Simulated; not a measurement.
With r²SCAN (plane waves, PAW), LiTaO3 in the trigonal phase (R3c; Li on 6a, Ta on 6a, O on 18b) relaxes to a = 5.137 Å, c = 13.801 Å. Ta has 6 nearest neighbours from 1.91 Å (octahedral). Against the elements it lies at -2.92 eV/atom, with no fitted shifts.

It is gapped at this level: 4.35 eV (smallest direct gap 4.38 eV). The screened hybrid HSE06 puts the gap at 5.42 eV. Gap from r²SCAN with spin–orbit coupling: 4.23 eV.

An equation-of-state fit gives a bulk modulus of 127 GPa. The relaxed-ion elastic constants in GPa are C11 = 242, C12 = 53.5, C13 = 84.8, C14 = -7.4, C33 = 285, C44 = 95.5. The elastic constants imply a Debye temperature near 531 K. Perturbation theory gives ε∞ = 4.61 (xx = yy), 4.66 (zz). Letting the ions move raises it to ε0 = 39.7 (xx = yy), 33.8 (zz). Born charges are Li +1.12, Ta +7.16, O -2.76 e. Without the LO–TO term the highest mode at Γ lies at 917 cm⁻¹. Bader charges are Li +0.91, Ta +3.04, O -1.32 e.

Measured, for comparison: gap (eV) 3.93 [experimental column, as cited; temperature not stated; as given in arXiv:1204.4024] against 4.35 (4.23 with spin–orbit coupling); HSE06 5.42; ΔH_f (eV/atom) -2.94 [room temperature; 298 K; as given in Amanda Wang, Ryan Kingsbury, Matthew McDermott et al., Scientific Reports (2021), doi:10.1038/s41598-021-94550-5] against -2.92. The calculation is for a static lattice.

The cell was relaxed with r²SCAN under the symmetry of its start; of distortions, only those at the zone centre were tested. The run is not spin-polarised. The references are the lowest solids computed at this level, not always the standard phases (solids in place of the gases). Scalar-relativistic: spin–orbit coupling is off unless named, which matters more the heavier the elements.

Potentials: the later of the program's two PAW sets.
